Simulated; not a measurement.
## SrVO₃: computed property card

SrVO₃:
```cif
data_O3SrV
_chemical_formula_sum 'Sr1 V1 O3'
_space_group_name_H-M_alt 'P 1'
_space_group_IT_number 1
_cell_length_a 3.84044
_cell_length_b 3.84044
_cell_length_c 3.84044
_cell_angle_alpha 90.000
_cell_angle_beta 90.000
_cell_angle_gamma 90.000
loop_
_space_group_symop_operation_xyz
  'x, y, z'
loop_
_atom_site_label
_atom_site_type_symbol
_atom_site_fract_x
_atom_site_fract_y
_atom_site_fract_z
_atom_site_occupancy
Sr1 Sr 0.50000 0.50000 0.50000 1
V1 V 0.00000 0.00000 0.00000 1
O1 O 0.00000 0.00000 0.50000 1
O2 O 0.50000 0.00000 0.00000 1
O3 O 0.00000 0.50000 0.00000 1
```
The run is spin-polarised; directions of the spins, atom by atom: 0 ↑ 0 0 0.

Space group Pm-3m (No. 221), cubic perovskite; conventional cell a = 3.8404 Å, b = 3.8404 Å, c = 3.8404 Å, α = 90.00°, β = 90.00°, γ = 90.00°.

Method: r²SCAN (plane waves, PAW). Geometry: relaxed at this level of theory. Other levels are named where they apply.

**Cell and energy**

- Volume per atom: 11.33 Å³
- Density: 5.47 g/cm³
- Formation energy from the elements (no fitted shifts): -3.01 eV/atom

**Electronic structure**

Electronic character: metallic (no gap)
Density of states at the Fermi level: 0.28 states/eV per atom (mean over ±0.08 eV)

**Magnetism**

Magnetic order: ferromagnetic
Net moment: 0.20 μB per atom

**Mechanics**

- Bulk modulus (Birch–Murnaghan fit): 191 GPa
- Pressure derivative B′: 2.9
- Elastic constants (relaxed ions, GPa): C11 = 322, C12 = 132, C44 = 126
- Mechanical stability: stable (all eigenvalues of C positive)
- Hill bulk and shear moduli: 195 and 113 GPa
- Young's modulus: 283 GPa
- Poisson's ratio: 0.26
- Debye temperature from the elastic constants: 668 K

**Charges**

Bader charges: Sr +1.63, V +2.18, O -1.27 e

Measured values beside these (the calculation is for a static lattice, so differences also hold thermal and zero-point effects unless the basis says static lattice):

```tsv
quantity	measured	r²SCAN	basis and source
a (Å)	3.842	3.840	temperature not stated; as given in Samuel D. Marks, Lin Lin, Peng Zuo et al., Physical Review Materials (2021), arXiv:2103.05797
```

The r²SCAN relaxation kept the symmetry of its start. Magnetic state: ferromagnetic, chosen from 5 collinear starts compared on coarse meshes (ties went to the first, and starts can fall back to one state), not a proven ground state. Other orbital occupations within this spin state were not tried. No Hubbard U is applied. The compound may be a true metal, but semilocal functionals without U, or a wrong spin order, can also close a gap. As this level gives no gap, shear constants depend on the k-mesh and smearing (Fermi–Dirac, 0.1 eV here). The references are the lowest solids computed at this level, not always the standard phases (solids in place of the gases). Spin–orbit coupling is left out wherever it is not named.

Potentials: the later of the program's two PAW sets.
